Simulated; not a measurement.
**BH4 (doublet): from Hartree-Fock to the top rungs at distance H1–H2 along a hydrogen transfer = 1.034 Å, cc-pVDZ**

How much of the correlation energy of BH4 (doublet) does each wave-function method recover here?

The runs use an electronic-structure code, Gaussian basis; cc-pVDZ, core rule «outside noble gas», up to 1 orbitals frozen.

To be run: UHF; CCSD(T) on ROHF; CCSD(T) on UHF; BCCD(T) on ROHF; CISD; CCSDT(Q) on ROHF; CCSDT(Q) on UHF; CCSDTQ on ROHF; CCSDTQ on UHF; CASSCF and MRCISD+Q, 3 electrons in 3 orbitals; CASSCF and NEVPT2, 3 electrons in 3 orbitals; CASSCF and MRCISD+Q, 7 electrons in 8 orbitals; CASSCF and NEVPT2, 7 electrons in 8 orbitals; Full CI.

2 further runs of the same task are left out: 2 for a known fault of the program.

## 1. What is computed

The geometry derives from fragments relaxed apart (PBE0/def2-TZVP) and kept rigid, so it is no stationary point. A hydrogen atom is moved between rigid fragments.

5 atoms, charge 0, spin multiplicity 2.

Atoms are counted from 1 here; the program's logs count them from 0.

Bond lengths: H2–B3 1.387 Å, B3–H4 1.191 Å, B3–H5 1.191 Å. Angles: H2–B3–H4 115.3°, H2–B3–H5 115.3°, H4–B3–H5 129.4°.

In the tables R marks a restricted open-shell determinant and U an unrestricted one; 'pair' is the active space of 3 electrons in 3 orbitals; 'valence' is the active space of 7 electrons in 8 orbitals; energies count from the table's Hartree-Fock row.

## 2. UHF

Input file in.yaml:

```yaml
crystal:
  periodic: [false, false, false]
  atoms:
    - {symbol: H, position_ang: [-2.231547, 0.000000, 0.000000]}
    - {symbol: H, position_ang: [-1.197547, 0.000000, 0.000000]}
    - {symbol: B, position_ang: [0.189453, 0.000000, 0.000000]}
    - {symbol: H, position_ang: [0.698526, 0.000000, 1.077008]}
    - {symbol: H, position_ang: [0.698526, 0.000000, -1.077008]}
basis:
  gaussian: {orbitals: cc-pVDZ}
magnetization: {spin_polarized: true, initial_magnetization: 1}
hamiltonian: {xc: hf}
output: {orbitals: {seedname: orbitals}}
```

Started as:

```bash
$ dft run in.yaml --threads 1 --pin off --events-out ev --progress --plain --max-ram 4096MiB --backend cpu
```

Output:

```text
Functional definition: HF
  name "HF"
  cite "Fock, Z. Phys. 61, 126 (1930) doi:10.1007/BF01340294"
  parent pbe
  exchange = exact_x
  correlation = 0
303 factors; integrals over basis functions are off by at most 1.2e-3 eV
mean field evaluation 1: about -729.8704 eV, gradient 8.3e0 eV
mean field evaluation 2: about -729.8702 eV, gradient 8.3e0 eV
mean field evaluation 4: about -730.7724 eV, gradient 1.1e0 eV
mean field evaluation 8: about -730.8038 eV, gradient 1.6e-4 eV
mean field -730.80373635 eV, -26.8565419542 hartree, gradient 7.9e-6 eV, S^2 0.775160; 0 other end points of the search recorded, 0 dependent functions left out
reference -730.80373635 eV, -26.8565419542 hartree; 5, 4 occupied and 29, 30 virtual orbitals, 303 factors
Total energy: -730.80373635 eV, -26.8565419542 hartree
```

It took 0.12 s on 1 thread of AMD EPYC 7R13, shared host.

From the report: ⟨S²⟩ of the determinant 0.775 (pure doublet: 0.75).

## 3. CCSD(T) on ROHF

in.yaml: that of step 2 with these lines changed.

```diff
@@ -10,4 +10,3 @@
   gaussian: {orbitals: cc-pVDZ}
-magnetization: {spin_polarized: true, initial_magnetization: 1}
-hamiltonian: {xc: hf}
-output: {orbitals: {seedname: orbitals}}
+magnetization: {spin_polarized: false, initial_magnetization: 1}
+correlation: {method: ccsd_t, electrons: outside_noble_gas}
```

Same command.

Output, cut to the lines that bear on the results:

```text
Functional definition: HF
  name "HF"
  cite "Fock, Z. Phys. 61, 126 (1930) doi:10.1007/BF01340294"
  parent pbe
[...]
303 factors; integrals over basis functions are off by at most 1.2e-3 eV
[...]
mean field -730.60468785 eV, -26.8492270570 hartree, gradient 3.4e-6 eV, S^2 0.750000; 3 other end points of the search recorded, 0 dependent functions left out
determinant -730.60468785 eV, -26.8492270570 hartree, with singles and doubles -734.29189834 eV, -26.9847295432 hartree
determinant -728.87351439 eV, -26.7856076055 hartree, with singles and doubles -732.90207117 eV, -26.9336543365 hartree
1 core orbitals not correlated: weight in the atoms' cores, before any rotation towards them, 1.000 or more for the frozen orbitals, at most 0.000 for the correlated occupied ones
reference -730.60468785 eV, -26.8492270570 hartree; 4, 3 occupied and 29, 30 virtual orbitals, 303 factors
second order -2.82974423 eV of doubles, -0.09946169 eV of singles
cycle   1  -3.68728150 eV  change   -7.1e-5 eV  update   1.7e-4
[...]
cycle   6  -3.68730462 eV  change   -4.5e-6 eV  update   1.1e-6
perturbative correction -0.05925437 eV, -0.0021775578 hartree
Total energy: -734.35124684 eV, -26.9869105601 hartree
```

It took 0.76 s on 1 thread of AMD EPYC 7R13, shared host.

From the report: correlation -3.7466 eV; T1 0.024; largest double amplitude 0.05.

## 4. CCSD(T) on UHF

in.yaml: that of step 3 with these lines changed.

```diff
@@ -10,3 +10,3 @@
   gaussian: {orbitals: cc-pVDZ}
-magnetization: {spin_polarized: false, initial_magnetization: 1}
+magnetization: {spin_polarized: true, initial_magnetization: 1}
 correlation: {method: ccsd_t, electrons: outside_noble_gas}
```

Same command.

Output, cut to the lines that bear on the results:

```text
Functional definition: HF
  name "HF"
  cite "Fock, Z. Phys. 61, 126 (1930) doi:10.1007/BF01340294"
  parent pbe
[...]
303 factors; integrals over basis functions are off by at most 1.2e-3 eV
[...]
mean field -730.80373635 eV, -26.8565419542 hartree, gradient 2.3e-6 eV, S^2 0.775160; 2 other end points of the search recorded, 0 dependent functions left out
determinant -730.80373635 eV, -26.8565419542 hartree, with singles and doubles -734.29563072 eV, -26.9848667055 hartree
determinant -728.98631396 eV, -26.7897529132 hartree, with singles and doubles -732.90393620 eV, -26.9337228753 hartree
1 core orbitals not correlated: weight in the atoms' cores, before any rotation towards them, 1.000 or more for the frozen orbitals, at most 0.000 for the correlated occupied ones
reference -730.80373635 eV, -26.8565419542 hartree; 4, 3 occupied and 29, 30 virtual orbitals, 303 factors
second order -2.72118638 eV of doubles, -0.00000000 eV of singles
cycle   1  -3.49198521 eV  change   -9.1e-5 eV  update   3.0e-4
[...]
cycle   6  -3.49207994 eV  change   -7.3e-6 eV  update   1.3e-6
perturbative correction -0.05537371 eV, -0.0020349463 hartree
Total energy: -734.35119000 eV, -26.9869084714 hartree
```

It took 0.67 s on 1 thread of AMD EPYC 7R13, shared host.

From the report: ⟨S²⟩ of the determinant 0.775 (pure doublet: 0.75); correlation -3.5475 eV; T1 0.013; largest double amplitude 0.05.

## 5. BCCD(T) on ROHF

in.yaml: that of step 4 with these lines changed.

```diff
@@ -10,3 +10,3 @@
   gaussian: {orbitals: cc-pVDZ}
-magnetization: {spin_polarized: true, initial_magnetization: 1}
-correlation: {method: ccsd_t, electrons: outside_noble_gas}
+magnetization: {spin_polarized: false, initial_magnetization: 1}
+correlation: {method: bccd_t, electrons: outside_noble_gas}
```

Launched as before.

Output, cut to the lines that bear on the results:

```text
Functional definition: HF
  name "HF"
  cite "Fock, Z. Phys. 61, 126 (1930) doi:10.1007/BF01340294"
  parent pbe
[...]
303 factors; integrals over basis functions are off by at most 1.2e-3 eV
[...]
mean field -730.60468785 eV, -26.8492270570 hartree, gradient 3.4e-6 eV, S^2 0.750000; 3 other end points of the search recorded, 0 dependent functions left out
determinant -730.60468785 eV, -26.8492270570 hartree, with singles and doubles -734.29189834 eV, -26.9847295432 hartree
determinant -728.87351439 eV, -26.7856076055 hartree, with singles and doubles -732.90207117 eV, -26.9336543365 hartree
1 core orbitals not correlated: weight in the atoms' cores, before any rotation towards them, 1.000 or more for the frozen orbitals, at most 0.000 for the correlated occupied ones
reference -730.60468785 eV, -26.8492270570 hartree; 4, 3 occupied and 29, 30 virtual orbitals, 303 factors
second order -2.82974423 eV of doubles, -0.09946169 eV of singles
cycle   1  -3.69199522 eV  change   -4.8e-3 eV  update   3.9e-3
[...]
cycle   8  -3.68920021 eV  change   -2.0e-6 eV  update   2.3e-6
perturbative correction -0.05738129 eV, -0.0021087234 hartree
Total energy: -734.35126935 eV, -26.9869113874 hartree
```

Run time: 0.82 s. Hardware: 1 thread of AMD EPYC 7R13, shared host.

From the report: correlation -3.7466 eV; largest double amplitude 0.05.

## 6. CISD

in.yaml: that of step 5 with these lines changed.

```diff
@@ -11,2 +11,2 @@
 magnetization: {spin_polarized: false, initial_magnetization: 1}
-correlation: {method: bccd_t, electrons: outside_noble_gas}
+correlation: {active_space: {ras: {orbitals: [3, 1, 29], electrons: 7, max_holes: 2, max_particles: 2}, fixed_orbitals: true}}
```

The command is unchanged.

Output:

```text
Functional definition: HF
  name "HF"
  cite "Fock, Z. Phys. 61, 126 (1930) doi:10.1007/BF01340294"
  parent pbe
  exchange = exact_x
  correlation = 0
303 factors; integrals over basis functions are off by at most 1.2e-3 eV
mean field evaluation 1: about -729.8504 eV, gradient 9.7e0 eV
mean field evaluation 2: about -729.8503 eV, gradient 9.7e0 eV
mean field evaluation 4: about -730.5696 eV, gradient 1.0e0 eV
mean field evaluation 8: about -730.6047 eV, gradient 5.7e-3 eV
mean field evaluation 16: about -728.8735 eV, gradient 1.6e-4 eV
mean field -730.60468785 eV, -26.8492270570 hartree, gradient 3.4e-6 eV, S^2 0.750000; 3 other end points of the search recorded, 0 dependent functions left out
reference -730.60468785 eV, -26.8492270570 hartree; 5, 4 occupied and 29, 30 virtual orbitals, 303 factors
state -734.15117658 eV, -26.9795581139 hartree
Total energy: -734.15117658 eV, -26.9795581139 hartree
```

It took 0.55 s on 1 thread of AMD EPYC 7R13, shared host.

From the report: 6,194 determinants.

## 7. CCSDT(Q) on ROHF

in.yaml: that of step 6 with these lines changed.

```diff
@@ -11,2 +11,2 @@
 magnetization: {spin_polarized: false, initial_magnetization: 1}
-correlation: {active_space: {ras: {orbitals: [3, 1, 29], electrons: 7, max_holes: 2, max_particles: 2}, fixed_orbitals: true}}
+correlation: {method: ccsdt_q, electrons: outside_noble_gas}
```

Launched as before.

Output, cut to the lines that bear on the results:

```text
Functional definition: HF
  name "HF"
  cite "Fock, Z. Phys. 61, 126 (1930) doi:10.1007/BF01340294"
  parent pbe
[...]
598 factors; integrals over basis functions are off by at most 2.2e-7 eV
[...]
mean field -730.60469049 eV, -26.8492271538 hartree, gradient 3.4e-6 eV, S^2 0.750000; 3 other end points of the search recorded, 0 dependent functions left out
determinant -730.60469049 eV, -26.8492271538 hartree, with singles and doubles -734.29188612 eV, -26.9847290941 hartree
determinant -728.87351760 eV, -26.7856077235 hartree, with singles and doubles -732.90206221 eV, -26.9336540074 hartree
1 core orbitals not correlated: weight in the atoms' cores, before any rotation towards them, 1.000 or more for the frozen orbitals, at most 0.000 for the correlated occupied ones
reference -730.60469049 eV, -26.8492271538 hartree; 4, 3 occupied and 29, 30 virtual orbitals, 598 factors
second order -2.82976111 eV of doubles, -0.09946156 eV of singles
cycle   1  -3.48068066 eV  change   -5.5e-1 eV  update   5.4e-2
[...]
cycle  13  -3.76082462 eV  change    5.7e-8 eV  update   5.1e-7
perturbative correction -0.00157636 eV, -0.0000579302 hartree
Total energy: -734.36709147 eV, -26.9874928396 hartree
```

It took 4.4 s on 1 thread of AMD EPYC 7R13, shared host.

From the report: correlation -3.7624 eV; T1 0.025; largest double amplitude 0.05.

## 8. CCSDT(Q) on UHF

in.yaml: that of step 7 with these lines changed.

```diff
@@ -10,3 +10,3 @@
   gaussian: {orbitals: cc-pVDZ}
-magnetization: {spin_polarized: false, initial_magnetization: 1}
+magnetization: {spin_polarized: true, initial_magnetization: 1}
 correlation: {method: ccsdt_q, electrons: outside_noble_gas}
```

Same command.

Output, cut to the lines that bear on the results:

```text
Functional definition: HF
  name "HF"
  cite "Fock, Z. Phys. 61, 126 (1930) doi:10.1007/BF01340294"
  parent pbe
[...]
598 factors; integrals over basis functions are off by at most 2.2e-7 eV
[...]
mean field -730.80373870 eV, -26.8565420405 hartree, gradient 2.3e-6 eV, S^2 0.775160; 2 other end points of the search recorded, 0 dependent functions left out
determinant -730.80373870 eV, -26.8565420405 hartree, with singles and doubles -734.29561820 eV, -26.9848662452 hartree
determinant -728.98631736 eV, -26.7897530383 hartree, with singles and doubles -732.90392738 eV, -26.9337225509 hartree
1 core orbitals not correlated: weight in the atoms' cores, before any rotation towards them, 1.000 or more for the frozen orbitals, at most 0.000 for the correlated occupied ones
reference -730.80373870 eV, -26.8565420405 hartree; 4, 3 occupied and 29, 30 virtual orbitals, 598 factors
second order -2.72120303 eV of doubles, -0.00000000 eV of singles
cycle   1  -3.26772217 eV  change   -5.5e-1 eV  update   5.4e-2
[...]
cycle  14  -3.56198258 eV  change    5.5e-7 eV  update   2.2e-7
perturbative correction -0.00146929 eV, -0.0000539954 hartree
Total energy: -734.36719057 eV, -26.9874964814 hartree
```

It took 4 s on 1 thread of AMD EPYC 7R13, shared host.

From the report: ⟨S²⟩ of the determinant 0.775 (pure doublet: 0.75); correlation -3.5635 eV; T1 0.013; largest double amplitude 0.05.

## 9. CCSDTQ on ROHF

in.yaml: that of step 8 with these lines changed.

```diff
@@ -10,3 +10,3 @@
   gaussian: {orbitals: cc-pVDZ}
-magnetization: {spin_polarized: true, initial_magnetization: 1}
-correlation: {method: ccsdt_q, electrons: outside_noble_gas}
+magnetization: {spin_polarized: false, initial_magnetization: 1}
+correlation: {method: ccsdtq, electrons: outside_noble_gas}
```

Started as:

```bash
$ dft run in.yaml --threads 2 --pin off --events-out ev --progress --plain --max-ram 24576MiB --backend cuda --devices 0, --max-vram 18GiB
```

Output, cut to the lines that bear on the results:

```text
Functional definition: HF
  name "HF"
  cite "Fock, Z. Phys. 61, 126 (1930) doi:10.1007/BF01340294"
  parent pbe
[...]
598 factors; integrals over basis functions are off by at most 2.2e-7 eV
[...]
mean field -730.60469049 eV, -26.8492271538 hartree, gradient 3.4e-6 eV, S^2 0.750000; 3 other end points of the search recorded, 0 dependent functions left out
determinant -730.60469049 eV, -26.8492271538 hartree, with singles and doubles -734.29188527 eV, -26.9847290626 hartree
determinant -728.87351760 eV, -26.7856077235 hartree, with singles and doubles -732.90206162 eV, -26.9336539858 hartree
1 core orbitals not correlated: weight in the atoms' cores, before any rotation towards them, 1.000 or more for the frozen orbitals, at most 0.000 for the correlated occupied ones
reference -730.60469049 eV, -26.8492271538 hartree; 4, 3 occupied and 29, 30 virtual orbitals, 598 factors
second order -2.82976111 eV of doubles, -0.09946156 eV of singles
cycle   1  -3.48068181 eV  change   -5.5e-1 eV  update   5.4e-2
[...]
cycle  15  -3.76275258 eV  change    3.4e-7 eV  update   2.0e-7
Total energy: -734.36744307 eV, -26.9875057607 hartree
```

It took 32 s on 1 × H100 (card shared with other runs) with 2 threads of AMD EPYC 7R13, shared host; peak host memory 0.82 GiB.

From the report: correlation -3.7628 eV; T1 0.025; largest double amplitude 0.05.

## 10. CCSDTQ on UHF

in.yaml: that of step 9 with these lines changed.

```diff
@@ -10,3 +10,3 @@
   gaussian: {orbitals: cc-pVDZ}
-magnetization: {spin_polarized: false, initial_magnetization: 1}
+magnetization: {spin_polarized: true, initial_magnetization: 1}
 correlation: {method: ccsdtq, electrons: outside_noble_gas}
```

Launched as before.

Output, cut to the lines that bear on the results:

```text
Functional definition: HF
  name "HF"
  cite "Fock, Z. Phys. 61, 126 (1930) doi:10.1007/BF01340294"
  parent pbe
[...]
598 factors; integrals over basis functions are off by at most 2.2e-7 eV
[...]
mean field -730.80373870 eV, -26.8565420405 hartree, gradient 2.3e-6 eV, S^2 0.775160; 2 other end points of the search recorded, 0 dependent functions left out
determinant -730.80373870 eV, -26.8565420405 hartree, with singles and doubles -734.29561770 eV, -26.9848662269 hartree
determinant -728.98631736 eV, -26.7897530383 hartree, with singles and doubles -732.90392597 eV, -26.9337224993 hartree
1 core orbitals not correlated: weight in the atoms' cores, before any rotation towards them, 1.000 or more for the frozen orbitals, at most 0.000 for the correlated occupied ones
reference -730.80373870 eV, -26.8565420405 hartree; 4, 3 occupied and 29, 30 virtual orbitals, 598 factors
second order -2.72120303 eV of doubles, -0.00000000 eV of singles
cycle   1  -3.26772325 eV  change   -5.5e-1 eV  update   5.4e-2
[...]
cycle  15  -3.56377298 eV  change    3.9e-7 eV  update   2.3e-7
Total energy: -734.36751168 eV, -26.9875082820 hartree
```

Run time: 27 s. Hardware: 1 × H100 (card shared with other runs) with 2 threads of AMD EPYC 7R13, shared host; peak host memory 0.82 GiB.

From the report: ⟨S²⟩ of the determinant 0.775 (pure doublet: 0.75); correlation -3.5638 eV; T1 0.013; largest double amplitude 0.05.

## 11. CASSCF and MRCISD+Q, 3 electrons in 3 orbitals

in.yaml: that of step 10 with these lines changed.

```diff
@@ -10,3 +10,3 @@
   gaussian: {orbitals: cc-pVDZ}
-magnetization: {spin_polarized: true, initial_magnetization: 1}
-correlation: {method: ccsdtq, electrons: outside_noble_gas}
+magnetization: {spin_polarized: false, initial_magnetization: 1}
+correlation: {method: fic_mrcisd_q, electrons: outside_noble_gas, active_space: {window: {electrons: 3, orbitals: 3}}}
```

Started as:

```bash
$ dft run in.yaml --threads 1 --pin off --events-out ev --progress --plain --max-ram 4096MiB --backend cpu
```

Output, cut to the lines that bear on the results:

```text
Functional definition: HF
  name "HF"
  cite "Fock, Z. Phys. 61, 126 (1930) doi:10.1007/BF01340294"
  parent pbe
[...]
303 factors; integrals over basis functions are off by at most 1.2e-3 eV
[...]
mean field -730.60468785 eV, -26.8492270570 hartree, gradient 3.4e-6 eV, S^2 0.750000; 3 other end points of the search recorded, 0 dependent functions left out
reference -730.60468785 eV, -26.8492270570 hartree; 5, 4 occupied and 29, 30 virtual orbitals, 303 factors
state -731.21670323 eV, -26.8717182073 hartree
contracted CI cycle   1: correlation 0.00000000 eV, 0.0000000000 hartree, residual 1.38e1 eV
contracted CI cycle   2: correlation -2.90684266 eV, -0.1068244973 hartree, residual 2.24e0 eV
contracted CI cycle   3: correlation -2.98441732 eV, -0.1096753138 hartree, residual 5.13e-1 eV
contracted CI cycle   4: correlation -2.98876482 eV, -0.1098350813 hartree, residual 1.37e-1 eV
[...]
contracted CI cycle   5: correlation -3.21048915 eV, -0.1179833001 hartree, residual 7.30e-2 eV
contracted CI cycle   6: correlation -3.21060307 eV, -0.1179874867 hartree, residual 3.02e-2 eV
contracted CI cycle   7: correlation -3.21061934 eV, -0.1179880847 hartree, residual 1.07e-2 eV
contracted CI cycle   8: correlation -3.21062122 eV, -0.1179881535 hartree, residual 3.56e-3 eV
contracted CI cycle   9: correlation -3.21062144 eV, -0.1179881615 hartree, residual 1.14e-3 eV
contracted CI cycle  10: correlation -3.21062146 eV, -0.1179881624 hartree, residual 3.41e-4 eV
state -730.96379509 eV, -26.8624240044 hartree; corrected -734.38380470 eV, -26.9881070394 hartree
state -730.96379509 eV, -26.8624240044 hartree; corrected -734.38380470 eV, -26.9881070394 hartree
the orbitals are reached from a further start. From the first start the search ends at -731.21670260 eV, -26.8717181841 hartree
WARN: the results are in doubt because another end's mean lies 0.253 eV lower, and its corrected mean 0.011 eV higher
Total energy: -734.38380470 eV, -26.9881070394 hartree
In doubt: another end's mean lies 0.253 eV lower, and its corrected mean 0.011 eV higher
```

Wall time 0.76 s (1 thread of AMD EPYC 7R13, shared host).

From the report: 9 determinants; active occupations 1.98, 1.00, 0.02. Mind the lines of doubt at the end of the log.

## 12. CASSCF and NEVPT2, 3 electrons in 3 orbitals

in.yaml: that of step 11 with these lines changed.

```diff
@@ -11,2 +11,2 @@
 magnetization: {spin_polarized: false, initial_magnetization: 1}
-correlation: {method: fic_mrcisd_q, electrons: outside_noble_gas, active_space: {window: {electrons: 3, orbitals: 3}}}
+correlation: {method: sc_nevpt2, electrons: outside_noble_gas, active_space: {window: {electrons: 3, orbitals: 3}}}
```

Launched as before.

Output, cut to the lines that bear on the results:

```text
Functional definition: HF
  name "HF"
  cite "Fock, Z. Phys. 61, 126 (1930) doi:10.1007/BF01340294"
  parent pbe
[...]
303 factors; integrals over basis functions are off by at most 1.2e-3 eV
[...]
mean field -730.60468785 eV, -26.8492270570 hartree, gradient 3.4e-6 eV, S^2 0.750000; 3 other end points of the search recorded, 0 dependent functions left out
reference -730.60468785 eV, -26.8492270570 hartree; 5, 4 occupied and 29, 30 virtual orbitals, 303 factors
state -731.21670323 eV, -26.8717182073 hartree
state -731.21670323 eV, -26.8717182073 hartree; corrected -733.59706333 eV, -26.9591948276 hartree
state -730.96379509 eV, -26.8624240044 hartree
state -730.96379509 eV, -26.8624240044 hartree; corrected -733.53012081 eV, -26.9567347352 hartree
state -731.21670323 eV, -26.8717182073 hartree; corrected -733.59706333 eV, -26.9591948276 hartree
Total energy: -733.59706333 eV, -26.9591948276 hartree
```

Run time: 0.43 s. Hardware: 1 thread of AMD EPYC 7R13, shared host.

From the report: 9 determinants; active occupations 1.97, 1.00, 0.03.

(Part 1 of 2 ends here.)
